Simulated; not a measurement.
hcp Mg, treated with r²SCAN (PAW).

A perfect cell of 2 atoms has -3852.8132 eV. A cell of 36 sites with one atom taken out, atoms relaxed at the host's volume, has -67423.2680 eV. Energies are extrapolated to zero smearing.

Defect cell: Settings: plane-wave cutoff 500 eV, 5×5×5 k mesh, Fermi–Dirac smearing 0.1 eV, cell of 36 sites, scalar-relativistic PAW data made under PBE.

Perfect cell: Numerical settings: plane-wave cutoff 500 eV, 15×15×10 k mesh (along the axes of the cell as run), Fermi–Dirac smearing 0.1 eV, scalar-relativistic PAW data made under PBE.

Question: Work out the vacancy formation energy, and the share of vacant sites at 700 K if the formation entropy is left out.

Answer: E_f = E(35) − 35 × E_bulk per atom = -67423.2680 − 35 × (-3852.8132/2) = 0.96 eV. With k_B T = 0.06032 eV, exp(−0.96/0.06032) = 1e-07.

Measured, for comparison: vacancy formation energy 0.73 ± 0.2 eV (midpoint of the printed range, monovacancy, our sources range from 0.73 to 0.79; as tabulated in Houze et al. (2007), arXiv:0708.0075).

The cell is finite, so the vacancy feels its images.

Note: energies are extrapolated to zero smearing, and mesh and cell size move such values by some hundredths of an eV or more.
